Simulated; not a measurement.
# CHAl (singlet): correlated methods under varied settings at angle C2–Al1–H3 = 180.0°, part 2 of 2

Gaussian basis; the settings change from run to run. Earlier steps stand in the parts before.

## Step 6: BCCD(T) on RHF/def2-SVPD

in.yaml reads:

```yaml
crystal:
  periodic: [false, false, false]
  atoms:
    - {symbol: Al, position_ang: [0.000000, 0.000000, 0.110806]}
    - {symbol: C, position_ang: [0.000000, 0.000000, -1.812723]}
    - {symbol: H, position_ang: [0.000000, 0.000000, 1.701917]}
basis:
  gaussian: {orbitals: def2-SVPD}
magnetization: {spin_polarized: false}
correlation: {method: bccd_t, electrons: outside_noble_gas}
```

Started as:

```bash
$ dft run in.yaml --threads 1 --pin off --events-out ev --progress --plain --max-ram 2393MiB
```

Output, shortened:

```text
Functional definition: HF
  name "HF"
  cite "Fock, Z. Phys. 61, 126 (1930) doi:10.1007/BF01340294"
  parent pbe
[...]
493 factors; integrals over basis functions are off by at most 9.2e-4 eV
[...]
mean field -7619.23971804 eV, -280.0018951319 hartree, gradient 1.4e-6 eV, S^2 0.000000; 10 other end points of the search recorded, 0 dependent functions left out; unrestricted orbitals would lower it
[...]
determinant -7619.23971804 eV, -280.0018951319 hartree, with singles and doubles -7624.79585710 eV, -280.2060794760 hartree
determinant -7616.23691798 eV, -279.8915442648 hartree, with singles and doubles -7622.50233049 eV, -280.1217939278 hartree
determinant -7608.37817042 eV, -279.6027406191 hartree, with no singles and doubles
determinant -7619.23971804 eV, -280.0018951319 hartree, with singles and doubles -7624.76472627 eV, -280.2049354394 hartree
determinant -7616.23691798 eV, -279.8915442648 hartree, with singles and doubles -7622.44924321 eV, -280.1198430064 hartree
unrestricted determinant -7620.38987503 eV, -280.0441626217 hartree, S^2 1.0119
6 core orbitals not correlated: weight in the atoms' cores, before any rotation towards them, 1.000 or more for the frozen orbitals, at most 0.000 for the correlated occupied ones
reference -7619.23971804 eV, -280.0018951319 hartree; 4, 4 occupied and 42, 42 virtual orbitals, 493 factors
second order -4.59815599 eV of doubles, -0.00000000 eV of singles
cycle   1  -5.49525184 eV  change    3.0e-2 eV  update   2.4e-2
[...]
cycle  14  -5.50493950 eV  change    1.9e-6 eV  update   2.4e-6
perturbative correction -0.32234212 eV, -0.0118458543 hartree
Total energy: -7625.06699966 eV, -280.2160437815 hartree
```

Wall time 1.7 s (1 thread of AMD EPYC 9R14, shared host).

From the report: correlation -5.8273 eV; largest double amplitude 0.10.

## Step 7: NEVPT4(SD)(6,7)/6-31G

in.yaml reads:

```yaml
crystal:
  periodic: [false, false, false]
  atoms:
    - {symbol: Al, position_ang: [0.000000, 0.000000, 0.110806]}
    - {symbol: C, position_ang: [0.000000, 0.000000, -1.812723]}
    - {symbol: H, position_ang: [0.000000, 0.000000, 1.701917]}
basis:
  gaussian: {orbitals: 6-31G, point_charges: [{charge: -0.50, position_ang: [2.917, -0.125, -0.302]}]}
correlation: {method: fic_nevpt4_sd, electrons: outside_noble_gas, active_space: {window: {electrons: 6, orbitals: 7}}}
```

The command is unchanged.

Output, shortened:

```text
Functional definition: HF
  name "HF"
  cite "Fock, Z. Phys. 61, 126 (1930) doi:10.1007/BF01340294"
  parent pbe
[...]
297 factors; integrals over basis functions are off by at most 1.3e-4 eV
[...]
mean field -7621.47037027 eV, -280.0838700892 hartree, gradient 3.1e-6 eV, S^2 0.000000; 7 other end points of the search recorded, 0 dependent functions left out; unrestricted orbitals would lower it
reference -7621.47037027 eV, -280.0838700892 hartree; 10, 10 occupied and 14, 14 virtual orbitals, 297 factors
state -7624.25577992 eV, -280.1862320060 hartree
state -7624.25577992 eV, -280.1862320060 hartree; corrected -7625.33479559 eV, -280.2258851005 hartree
state -7623.89706158 eV, -280.1730493500 hartree
state -7623.89706158 eV, -280.1730493500 hartree; corrected -7625.34999207 eV, -280.2264435608 hartree
state -7623.89706158 eV, -280.1730493500 hartree; corrected -7625.34999207 eV, -280.2264435608 hartree
the orbitals are reached from a further start. From the first start the search ends at -7624.25546237 eV, -280.1862203360 hartree
WARN: the results are in doubt because another end's mean lies 0.359 eV lower, and its corrected mean 0.015 eV higher
Total energy: -7625.34999207 eV, -280.2264435608 hartree
In doubt: another end's mean lies 0.359 eV lower, and its corrected mean 0.015 eV higher
```

Wall time 3 s (1 thread of AMD EPYC 9R14, shared host).

From the report: 1,225 determinants; active occupations 1.97, 1.92, 1.83, 0.12, 0.08, 0.07, 0.02. Mind the lines of doubt at the end of the log.

## Step 8: CCSDT(Q)/B on UHF/STO-3G

in.yaml reads:

```yaml
crystal:
  periodic: [false, false, false]
  atoms:
    - {symbol: Al, position_ang: [0.000000, 0.000000, 0.110806]}
    - {symbol: C, position_ang: [0.000000, 0.000000, -1.812723]}
    - {symbol: H, position_ang: [0.000000, 0.000000, 1.701917]}
basis:
  gaussian: {orbitals: STO-3G}
magnetization: {spin_polarized: true, initial_magnetization: 0}
correlation: {method: ccsdt_q_b, electrons: valence}
```

Launched as before.

Output, shortened:

```text
Functional definition: HF
  name "HF"
  cite "Fock, Z. Phys. 61, 126 (1930) doi:10.1007/BF01340294"
  parent pbe
[...]
239 factors; integrals over basis functions are off by at most 2.6e-8 eV
[...]
mean field -7529.77192470 eV, -276.7140143701 hartree, gradient 8.1e-7 eV, S^2 1.000002; 25 other end points of the search recorded, 0 dependent functions left out
determinant -7529.77192470 eV, -276.7140143701 hartree, with singles and doubles -7532.34778558 eV, -276.8086755113 hartree
determinant -7528.42372339 eV, -276.6644688857 hartree, with singles and doubles -7531.46789120 eV, -276.7763399892 hartree
determinant -7528.35019299 eV, -276.6617666932 hartree, with singles and doubles -7531.55932724 eV, -276.7797002016 hartree
determinant -7528.29547954 eV, -276.6597560110 hartree, with singles and doubles -7531.53265372 eV, -276.7787199681 hartree
[...]
determinant -7526.09033013 eV, -276.5787182649 hartree, with singles and doubles -7528.10551994 eV, -276.6527751247 hartree
determinant -7525.41086869 eV, -276.5537485176 hartree, with singles and doubles -7527.15020930 eV, -276.6176681062 hartree
6 core orbitals not correlated: weight in the atoms' cores, before any rotation towards them, 0.999 or more for the frozen orbitals, at most 0.000 for the correlated occupied ones
reference -7529.77192470 eV, -276.7140143701 hartree; 4, 4 occupied and 5, 5 virtual orbitals, 239 factors
second order -1.60414757 eV of doubles, -0.00000000 eV of singles
cycle   1  -1.98940832 eV  change   -3.9e-1 eV  update   1.2e-1
[...]
cycle   7  -3.21398449 eV  change    2.4e-7 eV  update   4.5e-8
perturbative correction -0.03763070 eV, -0.0013829026 hartree
WARN: the results are in doubt because among natural orbitals full CI differs from the method by +1.192 eV
Total energy: -7533.02353989 eV, -276.8335090243 hartree
In doubt: among natural orbitals full CI differs from the method by +1.192 eV
```

Wall time 2.8 s (1 thread of AMD EPYC 9R14, shared host).

From the report: ⟨S²⟩ of the determinant 1.000 (pure singlet: 0.00); correlation -3.2516 eV; T1 0.039; largest double amplitude 0.54. The determinant is far from a pure spin state, so its energy mixes those of several spin states (harmless only where they are near-degenerate, as at dissociation). The program marks this result as in doubt; its last lines say why.

## Step 9: CASSCF(6,3)/def2-SVP

in.yaml reads:

```yaml
crystal:
  periodic: [false, false, false]
  atoms:
    - {symbol: Al, position_ang: [0.000000, 0.000000, 0.110806]}
    - {symbol: C, position_ang: [0.000000, 0.000000, -1.812723]}
    - {symbol: H, position_ang: [0.000000, 0.000000, 1.701917]}
basis:
  gaussian: {orbitals: def2-SVP}
correlation: {active_space: {window: {electrons: 6, orbitals: 3}}}
output: {forces: true}
```

The command is unchanged.

Output, shortened:

```text
Functional definition: HF
  name "HF"
  cite "Fock, Z. Phys. 61, 126 (1930) doi:10.1007/BF01340294"
  parent pbe
[...]
355 factors; integrals over basis functions are off by at most 1.0e-3 eV
[...]
mean field -7619.04377588 eV, -279.9946943901 hartree, gradient 3.9e-6 eV, S^2 0.000000; 8 other end points of the search recorded, 0 dependent functions left out
reference -7619.04377588 eV, -279.9946943901 hartree; 10, 10 occupied and 27, 27 virtual orbitals, 355 factors
state -7619.04377588 eV, -279.9946943901 hartree
[...]
Total energy: -7619.04377588 eV, -279.9946943901 hartree
Atom 0 at     0.000000     0.000000     0.110806 Å, force    -0.000000    -0.000000    -0.455887 eV/Å
Atom 1 at     0.000000     0.000000    -1.812723 Å, force     0.000000     0.000000     0.762855 eV/Å
Atom 2 at     0.000000     0.000000     1.701917 Å, force     0.000000     0.000000    -0.306968 eV/Å
Dipole moment:     0.000000     0.000000     0.858245 e Å
```

Run time: 0.75 s. Hardware: 1 thread of AMD EPYC 9R14, shared host.

From the report: 1 determinant; active occupations 2.00, 2.00, 2.00. With so small a space the active step adds no correlation: the energy is the mean field's.

## Step 10: CCSD(T) on RHF/cc-pVTZ

in.yaml: that of step 9 with these lines changed.

```diff
@@ -7,4 +7,5 @@
 basis:
-  gaussian: {orbitals: def2-SVP}
-correlation: {active_space: {window: {electrons: 6, orbitals: 3}}}
-output: {forces: true}
+  gaussian: {orbitals: cc-pVTZ}
+magnetization: {spin_polarized: false}
+correlation: {method: ccsd_t, electrons: outside_noble_gas}
+scf: {lower_state_search: off}
```

Launched as before.

Output, shortened:

```text
Functional definition: HF
  name "HF"
  cite "Fock, Z. Phys. 61, 126 (1930) doi:10.1007/BF01340294"
  parent pbe
[...]
474 factors; integrals over basis functions are off by at most 1.4e-3 eV
[...]
mean field -7622.78719125 eV, -280.1322623675 hartree, gradient 2.9e-6 eV, S^2 0.000000; 0 other end points of the search recorded, 0 dependent functions left out
6 core orbitals not correlated: weight in the atoms' cores, before any rotation towards them, 1.000 or more for the frozen orbitals, at most 0.000 for the correlated occupied ones
reference -7622.78719125 eV, -280.1322623675 hartree; 4, 4 occupied and 68, 68 virtual orbitals, 474 factors
second order -5.35428855 eV of doubles, -0.00000000 eV of singles
cycle   1  -5.78927921 eV  change   -4.3e-1 eV  update   9.6e-2
[...]
cycle  15  -6.20987309 eV  change    3.6e-6 eV  update   3.1e-6
perturbative correction -0.36408128 eV, -0.0133797402 hartree
Total energy: -7629.36114561 eV, -280.3738507345 hartree
Checks for a lower state left out: stability, starts, cluster_reference, orbital_swaps, neighbouring_geometries, increment
```

It took 0.72 s on 1 thread of AMD EPYC 9R14, shared host.

From the report: correlation -6.5740 eV; T1 0.027; largest double amplitude 0.11.

## Step 11: All runs side by side

 † marks a result that the program doubts.

| level | correlated | functions | energy (eV) | time |
| --- | --- | --- | --- | --- |
| CCSDT on RHF/STO-3G (beside a point charge) | outside noble gas | 15 | -7531.6210 | 0.75 s |
| MRCISD+Q(relaxed)(2,2)/STO-3G † | outside noble gas | 15 | -7531.9459 | 0.42 s |
| CCSD on RHF/aug-cc-pVDZ | outside noble gas | 59 | -7627.9842 | 1.2 s |
| CISD/cc-pVTZ | outside noble gas | 78 | -7628.4854 | 2.3 s |
| BCCD(T) on RHF/def2-SVPD | outside noble gas | 52 | -7625.0670 | 1.7 s |
| NEVPT4(SD)(6,7)/6-31G (beside a point charge) † | outside noble gas | 24 | -7625.3500 | 3 s |
| CCSDT(Q)/B on UHF/STO-3G † | valence | 15 | -7533.0235 | 2.8 s |
| CASSCF(6,3)/def2-SVP |  | 37 | -7619.0438 | 0.75 s |
| CCSD(T) on RHF/cc-pVTZ | outside noble gas | 78 | -7629.3611 | 0.72 s |

## Step 12: What came out

The summary covers parts 1 to 2.

| quantity | value |
| --- | --- |
| runs | 9 |
| quickest | MRCISD+Q(relaxed)(2,2)/STO-3G †, 0.42 s |
| slowest | NEVPT4(SD)(6,7)/6-31G (beside a point charge) †, 3 s |

In words: Total energies in different bases, with other cores or another treatment of relativity can't be set against each other. NEVPT4(SD)(6,7)/6-31G (beside a point charge) † took 7 times as long as MRCISD+Q(relaxed)(2,2)/STO-3G †; the jobs differ in more than the method.
